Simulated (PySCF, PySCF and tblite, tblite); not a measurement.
# C₄H₁₁N: conformers and averaged spectra

Which conformers does C₄H₁₁N (`CC(C)(C)N`) populate, and what do their averaged NMR parameters look like?

Programs: PySCF 2.14.0 with density-fitted response routines of our own, and tblite 0.8.0. All values are computed, except where a source is named. Atoms count from 0 throughout.

### Step 1. The starting structure

16 atoms, charge 0, multiplicity 1; geometry from: MMFF94s geometry.

Bonds of the start (Å): C0–C1 1.54, C0–H5 1.09, C0–H6 1.09, C0–H7 1.09, C1–C2 1.53, C1–C3 1.53, C1–N4 1.48, C2–H10 1.10, C2–H8 1.10, C2–H9 1.09, C3–H11 1.09, C3–H12 1.10, C3–H13 1.10, N4–H14 1.01, N4–H15 1.02.

### Step 2. GFN2-xTB relaxation, conformer 1

What the job is given:

```
{"job": {"xc": "GFN2-xTB", "basis": "xTB", "kind": "relax"}, "charge": 0, "multiplicity": 1}
C      1.236100     0.233900    -0.714500
C     -0.028000    -0.020800     0.124100
C     -0.728100    -1.292300    -0.354700
C     -0.971400     1.184200     0.051600
N      0.369000    -0.227100     1.539900
H      1.757000     1.130600    -0.375600
H      1.927200    -0.603400    -0.671500
H      0.969400     0.395000    -1.761800
H     -1.054000    -1.180700    -1.398800
H     -0.086000    -2.167200    -0.302300
H     -1.632200    -1.505600     0.240300
H     -1.302400     1.352300    -0.968500
H     -0.490000     2.094400     0.425900
H     -1.863700     1.016500     0.667000
H      1.020100    -0.996500     1.602900
H      0.869300     0.595600     1.884500
```

Started as:

```bash
$ OMP_NUM_THREADS=1 python ens_run.py task.json out
```

This one command runs the whole study; its stages follow in the order run.

The log of the run:

```text
step      E/eV     max force
  0    -465.02163    0.880
  1    -465.04508    0.229
  2    -465.04932    0.150
  3    -465.05656    0.247
  4    -465.06097    0.225
  5    -465.06377    0.100
  6    -465.06529    0.075
  7    -465.06647    0.087
  8    -465.06719    0.071
  9    -465.06774    0.048
 10    -465.06833    0.068
 11    -465.06904    0.071
 12    -465.06967    0.063
 13    -465.07009    0.041
 14    -465.07039    0.042
 15    -465.07066    0.049
 16    -465.07084    0.036
 17    -465.07084    0.035
 18    -465.07089    0.015
 19    -465.07092    0.015
 20    -465.07095    0.017
 21    -465.07100    0.023
 22    -465.07104    0.024
 23    -465.07110    0.020
 24    -465.07115    0.018
 25    -465.07121    0.017
 26    -465.07125    0.016
 27    -465.07130    0.016
 28    -465.07134    0.021
 29    -465.07139    0.023
 30    -465.07142    0.014
 31    -465.07144    0.008
 32    -465.07145    0.008
 33    -465.07147    0.016
 34    -465.07150    0.020
 35    -465.07153    0.016
 36    -465.07156    0.015
 37    -465.07159    0.011
 38    -465.07161    0.016
 39    -465.07164    0.015
 40    -465.07166    0.008
 41    -465.07167    0.008
 42    -465.07168    0.008
 43    -465.07168    0.010
 44    -465.07169    0.007
 45    -465.07170    0.006
 46    -465.07170    0.006
 47    -465.07171    0.005
 48    -465.07171    0.006
 49    -465.07172    0.007
 50    -465.07172    0.005
 51    -465.07173    0.004
```

Relaxing gained 0.050 eV and moved the atoms by 0.05 Å on average (rms).

### Step 3. DFT optimisation, start 1: PBE0-D3(BJ)/def2-SVP

What the job is given:

```
{"job": {"kind": "geom", "xc": "PBE0", "basis": "def2-SVP", "d3": "d3bj", "grid": 1, "maxiter": 40}, "charge": 0, "multiplicity": 1}
C      1.233408     0.243471    -0.738362
C     -0.008256    -0.022300     0.129680
C     -0.721858    -1.283602    -0.361960
C     -0.957135     1.175856     0.054241
N      0.329200    -0.227851     1.534925
H      1.755590     1.135015    -0.393727
H      1.921055    -0.599679    -0.687875
H      0.949790     0.392849    -1.777055
H     -1.068296    -1.152886    -1.383639
H     -0.049187    -2.138273    -0.330073
H     -1.574490    -1.493624     0.277773
H     -1.306358     1.323519    -0.964067
H     -0.452960     2.082253     0.382866
H     -1.812889     1.005202     0.701266
H      0.954468    -1.020240     1.636230
H      0.800319     0.589232     1.908365
```

The log of the run:

```text
step      E/eV     max force
  0     -5806.86347   0.6748
  1     -5806.89862   0.1388
  2     -5806.89975   0.0324
  3     -5806.90013   0.0140
```

Wall time 17 s (1 thread of Arm Neoverse V2, shared host); peak memory 0.53 GiB.

The energy fell by 0.037 eV, and the atoms moved 0.03 Å (root mean square).

### Step 4. Shieldings, conformer 1: WP04/pcSseg-1 in chloroform

What the job is given:

```
{"job": {"xc": "WP04", "basis": "pcSseg-1", "solvent": "chloroform", "kind": "nmr", "pop": true}, "charge": 0, "multiplicity": 1}
C      1.224931     0.242575    -0.737122
C     -0.011454    -0.022884     0.132186
C     -0.725664    -1.282076    -0.355950
C     -0.960324     1.172180     0.058994
N      0.330013    -0.228295     1.538788
H      1.757235     1.143461    -0.390991
H      1.926744    -0.605726    -0.684634
H      0.960294     0.394439    -1.795824
H     -1.052462    -1.175544    -1.401172
H     -0.057951    -2.157429    -0.301073
H     -1.604769    -1.486973     0.271989
H     -1.291652     1.355564    -0.974237
H     -0.464813     2.088436     0.419734
H     -1.843790     0.994503     0.689193
H      0.978147    -1.010662     1.624374
H      0.827916     0.587372     1.894334
```

The log of the run:

```text
coarse grid: 12232 points
cycle   1  E = -219.1448656463  dE =  1.609e-01  |g| = 7.777e-01  |ddm| = 3.283e+00
cycle   2  E = -219.0405484157  dE =  1.043e-01  |g| = 1.006e+00  |ddm| = 1.442e+00
cycle   3  E = -219.2907279493  dE = -2.502e-01  |g| = 7.443e-02  |ddm| = 8.973e-01
cycle   4  E = -219.2916720465  dE = -9.441e-04  |g| = 3.419e-02  |ddm| = 7.730e-02
cycle   5  E = -219.2919296988  dE = -2.577e-04  |g| = 3.671e-03  |ddm| = 2.510e-02
cycle   6  E = -219.2919318221  dE = -2.123e-06  |g| = 1.913e-03  |ddm| = 4.308e-03
final grid: 114920 points
cycle   7  E = -219.3360736235  dE = -6.983e-05  |g| = 1.056e-02  |ddm| = 4.667e-02
cycle   8  E = -219.3360516654  dE =  2.196e-05  |g| = 1.403e-02  |ddm| = 2.131e-02
cycle   9  E = -219.3361027033  dE = -5.104e-05  |g| = 5.908e-04  |ddm| = 1.221e-02
cycle  10  E = -219.3361027594  dE = -5.605e-08  |g| = 3.052e-04  |ddm| = 7.013e-04
cycle  11  E = -219.3361027800  dE = -2.059e-08  |g| = 3.367e-05  |ddm| = 1.937e-04
cycle  12  E = -219.3361027802  dE = -2.066e-10  |g| = 1.084e-05  |ddm| = 2.713e-05
converged SCF energy = -219.3361027802

GIAO shielding tensors (ppm)
atom      isotropic    diamagn.    paramagn.     s11        s22        s33       span
  0 C      137.347     249.552    -112.205    119.649    121.592    170.800     51.151
  1 C      121.025     242.996    -121.971    108.299    116.808    137.969     29.670
  2 C      141.138     248.553    -107.415    124.676    127.199    171.539     46.863
  3 C      141.114     248.547    -107.433    124.676    127.165    171.500     46.824
  4 N      183.988     318.867    -134.879    148.576    178.451    224.938     76.362
  5 H       30.550      31.775      -1.226     27.691     28.484     35.473      7.783
  6 H       30.548      31.773      -1.225     27.693     28.477     35.474      7.780
  7 H       30.332      31.611      -1.279     26.983     27.953     36.061      9.079
  8 H       30.581      31.274      -0.693     27.357     28.378     36.008      8.652
  9 H       30.588      31.368      -0.781     27.434     28.574     35.754      8.320
 10 H       30.445      30.719      -0.274     27.261     28.342     35.732      8.471
 11 H       30.579      31.270      -0.691     27.355     28.376     36.004      8.649
 12 H       30.587      31.362      -0.776     27.435     28.573     35.752      8.317
 13 H       30.444      30.714      -0.270     27.255     28.344     35.731      8.476
 14 H       30.905      33.208      -2.302     25.080     28.604     39.032     13.952
 15 H       30.903      33.201      -2.298     25.079     28.598     39.032     13.953
```

It took 10 s on 1 thread of Arm Neoverse V2, shared host; peak memory 0.79 GiB.

This run: HOMO -7.90 eV, LUMO -0.15 eV; dipole 1.55 D.

### Step 5. Single-point energy, conformer 1: CAM-B3LYP/def2-TZVP in chloroform

Changed since step 4:

```diff
@@ -1,2 +1,2 @@
-{"job": {"xc": "WP04", "basis": "pcSseg-1", "solvent": "chloroform", "kind": "nmr", "pop": true}, "charge": 0, "multiplicity": 1}
+{"job": {"xc": "CAM-B3LYP", "basis": "def2-TZVP", "solvent": "chloroform", "kind": "sp"}, "charge": 0, "multiplicity": 1}
 C      1.224931     0.242575    -0.737122
```

The log of the run:

```text
coarse grid: 12232 points
cycle   1  E = -213.7316225316  dE =  3.517e-01  |g| = 4.215e-01  |ddm| = 2.601e+00
cycle   2  E = -213.7422995679  dE = -1.068e-02  |g| = 3.938e-01  |ddm| = 5.874e-01
cycle   3  E = -213.7748241766  dE = -3.252e-02  |g| = 3.971e-02  |ddm| = 2.795e-01
cycle   4  E = -213.7750536223  dE = -2.294e-04  |g| = 2.308e-02  |ddm| = 4.050e-02
cycle   5  E = -213.7751652302  dE = -1.116e-04  |g| = 3.044e-03  |ddm| = 1.586e-02
cycle   6  E = -213.7751675964  dE = -2.366e-06  |g| = 5.899e-04  |ddm| = 4.269e-03
final grid: 114920 points
cycle   7  E = -213.7680971585  dE = -5.562e-05  |g| = 4.961e-03  |ddm| = 5.976e-02
cycle   8  E = -213.7680981366  dE = -9.781e-07  |g| = 4.631e-03  |ddm| = 1.001e-02
cycle   9  E = -213.7681031530  dE = -5.016e-06  |g| = 3.180e-04  |ddm| = 3.517e-03
cycle  10  E = -213.7681031697  dE = -1.670e-08  |g| = 2.179e-04  |ddm| = 7.626e-04
cycle  11  E = -213.7681031798  dE = -1.012e-08  |g| = 2.896e-05  |ddm| = 1.724e-04
cycle  12  E = -213.7681031800  dE = -2.121e-10  |g| = 1.192e-05  |ddm| = 5.652e-05
converged SCF energy = -213.7681031800
```

It took 11 s on 1 thread of Arm Neoverse V2, shared host; peak memory 0.98 GiB.

Key values: HOMO -8.35 eV, LUMO 1.78 eV; dipole 1.61 D.

### Step 6. Couplings, conformer 1: B3LYP/pcJ-1

Changed since step 5:

```diff
@@ -1,2 +1,2 @@
-{"job": {"xc": "CAM-B3LYP", "basis": "def2-TZVP", "solvent": "chloroform", "kind": "sp"}, "charge": 0, "multiplicity": 1}
+{"job": {"xc": "B3LYP", "basis": "pcJ-1", "kind": "j"}, "charge": 0, "multiplicity": 1}
 C      1.224931     0.242575    -0.737122
```

The log of the run:

```text
coarse grid: 12232 points
cycle   1  E = -213.7094608736  dE =  1.846e-01  |g| = 5.573e-01  |ddm| = 2.812e+00
cycle   2  E = -213.6639052467  dE =  4.556e-02  |g| = 7.129e-01  |ddm| = 1.063e+00
cycle   3  E = -213.7858934131  dE = -1.220e-01  |g| = 5.658e-02  |ddm| = 6.246e-01
cycle   4  E = -213.7862786102  dE = -3.852e-04  |g| = 3.605e-02  |ddm| = 6.797e-02
cycle   5  E = -213.7865552536  dE = -2.766e-04  |g| = 3.869e-03  |ddm| = 2.790e-02
cycle   6  E = -213.7865577785  dE = -2.525e-06  |g| = 1.545e-03  |ddm| = 4.496e-03
final grid: 114920 points
cycle   7  E = -213.8273644540  dE = -1.000e-04  |g| = 7.880e-03  |ddm| = 3.231e-02
cycle   8  E = -213.8273530120  dE =  1.144e-05  |g| = 1.034e-02  |ddm| = 1.542e-02
cycle   9  E = -213.8273802630  dE = -2.725e-05  |g| = 4.678e-04  |ddm| = 9.003e-03
cycle  10  E = -213.8273802815  dE = -1.848e-08  |g| = 3.529e-04  |ddm| = 6.910e-04
cycle  11  E = -213.8273803083  dE = -2.686e-08  |g| = 3.247e-05  |ddm| = 2.502e-04
cycle  12  E = -213.8273803085  dE = -2.022e-10  |g| = 5.522e-06  |ddm| = 2.941e-05
converged SCF energy = -213.8273803085

Indirect spin-spin couplings (Hz)
  i      j    bonds     total        FC       PSO       DSO        SD
  0 C    1 C    1     35.128    35.701    -0.823     0.250         -
  0 C    2 C    2      4.272     4.466    -0.203     0.009         -
  0 C    3 C    2      4.293     4.488    -0.203     0.009         -
  0 C    4 N    2      2.194     1.693     0.423     0.006     0.071
  0 C    5 H    1    131.503   129.685     1.114     0.704         -
  0 C    6 H    1    131.496   129.678     1.115     0.703         -
  0 C    7 H    1    129.262   127.458     1.113     0.692         -
  0 C    8 H    3      1.226     1.255    -0.049     0.020         -
  0 C    9 H    3      2.933     2.971    -0.060     0.023         -
  0 C   10 H    3      9.445     9.484     0.418    -0.458         -
  0 C   11 H    3      1.240     1.268    -0.050     0.021         -
  0 C   12 H    3      2.919     2.957    -0.059     0.022         -
  0 C   13 H    3      9.457     9.496     0.419    -0.458         -
  0 C   14 H    3      1.471     1.518    -0.044    -0.002         -
  0 C   15 H    3      1.492     1.538    -0.045    -0.001         -
  1 C    2 C    1     39.446    40.010    -0.815     0.251         -
  1 C    3 C    1     39.461    40.025    -0.815     0.251         -
  1 C    4 N    1     -3.649    -3.095     0.297    -0.101    -0.750
  1 C    5 H    2     -3.697    -3.710     0.013    -0.000         -
  1 C    6 H    2     -3.697    -3.710     0.014    -0.001         -
  1 C    7 H    2     -1.999    -2.034     0.046    -0.011         -
  1 C    8 H    2     -1.669    -1.686     0.020    -0.004         -
  1 C    9 H    2     -3.944    -3.952     0.017    -0.008         -
  1 C   10 H    2     -4.356    -4.379     0.023    -0.001         -
  1 C   11 H    2     -1.672    -1.689     0.020    -0.004         -
  1 C   12 H    2     -3.954    -3.963     0.017    -0.008         -
  1 C   13 H    2     -4.349    -4.371     0.023    -0.001         -
  1 C   14 H    2     -2.196    -2.261     0.256    -0.191         -
  1 C   15 H    2     -2.196    -2.260     0.256    -0.191         -
  2 C    3 C    2      0.944     1.116    -0.181     0.009         -
  2 C    4 N    2     -5.395    -5.549     0.125    -0.005     0.035
  2 C    5 H    3      8.918     8.959     0.414    -0.455         -
  2 C    6 H    3      2.744     2.765    -0.042     0.021         -
  2 C    7 H    3      1.210     1.239    -0.040     0.011         -
  2 C    8 H    1    131.279   129.455     1.121     0.703         -
  2 C    9 H    1    129.707   127.838     1.154     0.714         -
  2 C   10 H    1    135.964   134.301     0.956     0.707         -
  2 C   11 H    3      2.243     2.269    -0.041     0.015         -
  2 C   12 H    3      9.814     9.853     0.420    -0.458         -
  2 C   13 H    3      2.631     2.661    -0.057     0.026         -
  2 C   14 H    3      1.310     1.325    -0.029     0.014         -
  2 C   15 H    3     11.430    11.479     0.558    -0.607         -
  3 C    4 N    2     -5.414    -5.569     0.125    -0.005     0.035
  3 C    5 H    3      2.775     2.796    -0.044     0.023         -
  3 C    6 H    3      8.918     8.959     0.414    -0.455         -
  3 C    7 H    3      1.192     1.222    -0.040     0.010         -
  3 C    8 H    3      2.262     2.288    -0.042     0.016         -
  3 C    9 H    3      9.814     9.853     0.420    -0.458         -
  3 C   10 H    3      2.612     2.643    -0.056     0.026         -
  3 C   11 H    1    131.261   129.438     1.121     0.703         -
  3 C   12 H    1    129.738   127.870     1.154     0.714         -
  3 C   13 H    1    135.972   134.310     0.956     0.707         -
  3 C   14 H    3     11.428    11.477     0.558    -0.607         -
  3 C   15 H    3      1.291     1.306    -0.028     0.012         -
  4 N    5 H    3     -0.213    -0.293     0.023     0.025     0.031
  4 N    6 H    3     -0.217    -0.297     0.024     0.025     0.031
  4 N    7 H    3     -0.469    -0.553    -0.104     0.201    -0.013
  4 N    8 H    3     -7.767    -7.808    -0.149     0.194    -0.004
  4 N    9 H    3     -1.461    -1.431    -0.055    -0.001     0.026
  4 N   10 H    3     -1.395    -1.451     0.070    -0.032     0.018
  4 N   11 H    3     -7.779    -7.820    -0.149     0.194    -0.004
  4 N   12 H    3     -1.478    -1.448    -0.055    -0.001     0.026
  4 N   13 H    3     -1.381    -1.437     0.070    -0.032     0.018
  4 N   14 H    1    -62.877   -59.500    -2.893    -0.291    -0.193
  4 N   15 H    1    -62.865   -59.489    -2.894    -0.291    -0.193
  5 H    6 H    2    -13.009   -13.149     2.401    -2.262         -
  5 H    7 H    2    -13.687   -13.816     2.402    -2.273         -
  5 H    8 H    4      0.257     0.345     1.472    -1.560         -
  5 H   10 H    4      4.477     4.556     1.814    -1.893         -
  5 H   11 H    4     -0.303    -0.204     0.422    -0.521         -
  5 H   14 H    4     -0.389    -0.227     0.508    -0.670         -
  5 H   15 H    4     -0.313    -0.309    -1.454     1.450         -
  6 H    7 H    2    -13.708   -13.836     2.400    -2.271         -
  6 H    8 H    4     -0.303    -0.204     0.432    -0.531         -
  6 H   11 H    4      0.271     0.358     1.474    -1.561         -
  6 H   13 H    4      4.487     4.566     1.814    -1.893         -
  6 H   14 H    4     -0.312    -0.308    -1.454     1.450         -
  6 H   15 H    4     -0.389    -0.228     0.497    -0.658         -
  7 H    8 H    4      0.276     0.259    -1.230     1.247         -
  7 H    9 H    4     -0.319    -0.214     0.432    -0.538         -
  7 H   10 H    4      0.280     0.362     1.493    -1.575         -
  7 H   11 H    4      0.279     0.262    -1.231     1.247         -
  7 H   12 H    4     -0.318    -0.213     0.442    -0.547         -
  7 H   13 H    4      0.273     0.355     1.492    -1.574         -
  7 H   14 H    4     -0.697    -0.581     1.588    -1.703         -
  7 H   15 H    4     -0.694    -0.579     1.590    -1.705         -
  8 H    9 H    2    -13.765   -13.902     2.399    -2.262         -
  8 H   10 H    2    -12.970   -13.082     2.493    -2.380         -
  8 H   12 H    4      0.180     0.266     1.481    -1.567         -
  8 H   13 H    4     -0.338    -0.234     0.443    -0.548         -
  8 H   14 H    4     -0.337    -0.242     1.654    -1.749         -
  8 H   15 H    4      4.718     4.821     2.136    -2.239         -
  9 H   10 H    2    -13.444   -13.569     2.395    -2.269         -
  9 H   11 H    4      0.171     0.257     1.479    -1.566         -
  9 H   12 H    4      4.520     4.604     1.812    -1.896         -
  9 H   14 H    4     -0.178    -0.224    -1.513     1.558         -
 10 H   11 H    4     -0.339    -0.235     0.452    -0.557         -
 10 H   14 H    4     -0.309    -0.186     0.488    -0.611         -
 11 H   12 H    2    -13.764   -13.901     2.397    -2.261         -
 11 H   13 H    2    -12.962   -13.074     2.492    -2.380         -
 11 H   14 H    4      4.713     4.817     2.135    -2.239         -
 11 H   15 H    4     -0.341    -0.246     1.652    -1.747         -
 12 H   13 H    2    -13.443   -13.569     2.395    -2.269         -
 12 H   15 H    4     -0.178    -0.223    -1.511     1.556         -
 13 H   15 H    4     -0.310    -0.186     0.499    -0.623         -
 14 H   15 H    2    -10.422   -11.140     4.557    -3.839         -
```

Run time: 28 s. Hardware: 1 thread of Arm Neoverse V2, shared host; peak memory 0.99 GiB.

Key values: HOMO -6.52 eV, LUMO 0.87 eV; dipole 1.24 D.

### Step 7. Boltzmann average: properties at WP04/pcSseg-1 in chloroform

What the job is given:

```
{"job": {"study": "conf", "smiles": "CC(C)(C)N", "search": {"seed": 8235, "n_embed": 90, "ff_keep": 14, "window": 3.0, "nmax": 8, "temps": [220, 260, 298.15, 340, 380], "t_ref": 298.15, "order": 0.001, "geom": true}, "level": {"nmr": {"xc": "WP04", "basis": "pcSseg-1", "solvent": "chloroform"}, "sp": {"xc": "CAM-B3LYP", "basis": "def2-TZVP", "solvent": "chloroform"}, "j": {"xc": "B3LYP", "basis": "pcJ-1", "top": 4}}, "kind": "conf"}, "charge": 0, "multiplicity": 1}
C      1.224931     0.242575    -0.737122
C     -0.011454    -0.022884     0.132186
C     -0.725664    -1.282076    -0.355950
C     -0.960324     1.172180     0.058994
N      0.330013    -0.228295     1.538788
H      1.757235     1.143461    -0.390991
H      1.926744    -0.605726    -0.684634
H      0.960294     0.394439    -1.795824
H     -1.052462    -1.175544    -1.401172
H     -0.057951    -2.157429    -0.301073
H     -1.604769    -1.486973     0.271989
H     -1.291652     1.355564    -0.974237
H     -0.464813     2.088436     0.419734
H     -1.843790     0.994503     0.689193
H      0.978147    -1.010662     1.624374
H      0.827916     0.587372     1.894334
```

The log of the run:

```text
conformer  sym    E(xTB)   E(DFT)   G(298.15 K)  weight  dipole/D
    1     Cs      0.000    0.000    0.000   1.0000    1.608

mean shielding (ppm) by class
class atoms           220 K      260 K   298.15 K      340 K      380 K
  0 C  0,2,3        139.866    139.866    139.866    139.866    139.866
  1 C  1            121.025    121.025    121.025    121.025    121.025
  2 N  4            183.988    183.988    183.988    183.988    183.988
  3 H  5,6,7         30.517     30.517     30.517     30.517     30.517
  4 H  14,15         30.904     30.904     30.904     30.904     30.904
```

Run time: 51 s. Hardware: 1 thread of Arm Neoverse V2, shared host. This counts the runs that the step sums up.

The search (ETKDG and KDG, MMFF94s, GFN2-xTB) embedded 90 structures, kept 1 distinct ones after the force field and 1 after xTB; 1 was carried on (window 3.0 kcal/mol at the search's own energies). Energies: CAM-B3LYP/def2-TZVP in chloroform with D3(BJ).

Conformer by conformer (298 K):

```csv
no.,group,mirror pair,ΔE xTB,ΔE DFT,ΔG,weight (%),μ (D),C0–C1–N4–H14 (°),"A, B, C (GHz)"
1,Cs,no,0.00,0.00,0.00,100.0,1.61,-58,"4.62, 4.60, 4.50"
```

Energies in kcal/mol. ΔG holds xTB vibrations and rotation, symmetry numbers and mirror pairs.

Shifts against references run at the same level (¹³C TMS 173.1, ¹⁵N NH3 249.6, ¹H TMS 31.55 ppm of shielding), by class of atoms, at 298 K:

```csv
atoms,environment,average,measured
C1,fully substituted sp3 carbon bonded to N,52.1,47.2
"C0, C2, C3",methyl carbon,33.2,32.9
"H5, H6, H7 and 6 more",hydrogen on a methyl carbon,1.03,1.15
"H14, H15",hydrogen on an amine nitrogen,0.64,–
N4,amine nitrogen,65.6,–
```

Measured: solution, not stated per compound (mostly CDCl3 or CCl4); Pretsch, Buehlmann, Badertscher, Structure Determination of Organic Compounds, 4th ed. (2009).

Couplings (Hz, B3LYP/pcJ-1; one pair named for each class, the eight largest averages at most for each number of bonds), from conformers that hold 100 % of the weight:

```csv
pair,bonds,average
C0–H5,1,131.8
N4–H14,1,-62.9
C0–C1,1,38.0
C1–N4,1,-3.6
H5–H6,2,-13.4
H14–H15,2,-10.4
C1–H5,2,-3.3
C0–N4,2,-2.9
C1–H14,2,-2.2
C0–H14,3,4.7
C0–H8,3,4.6
N4–H5,3,-2.5
H5–H8,4,0.5
```

Effective distances for nuclear Overhauser effects, ⟨r⁻⁶⟩^(−1/6) as a mean over all pairs of two classes, so longer than the nearest pair where a class holds remote atoms (Å): H5···H14 2.98.

### Step 8. What came out

| quantity | value |
| --- | --- |
| conformers | 1; the first in weight is no. 1 (Cs), 100 % at 298 K |
| root-mean-square dipole | 1.61 D |
| averaged ¹³C shifts (WP04/pcSseg-1 in chloroform) | 52.1, 33.2 ppm |
| averaged ¹H shifts (WP04/pcSseg-1 in chloroform) | 1.03, 0.64 ppm |

What this shows: The search found one conformer in the window, so the averages are its own values. Against 2 measured ¹³C shifts the average misses by 2.6 ppm. Against 1 measured ¹H shift the average misses by 0.12 ppm. Vibration is missing from the shifts, so part of that gap is not the functional's. Protons on O, N, S or Se exchange and bind to solvent, so their values hold for the lone molecule only.
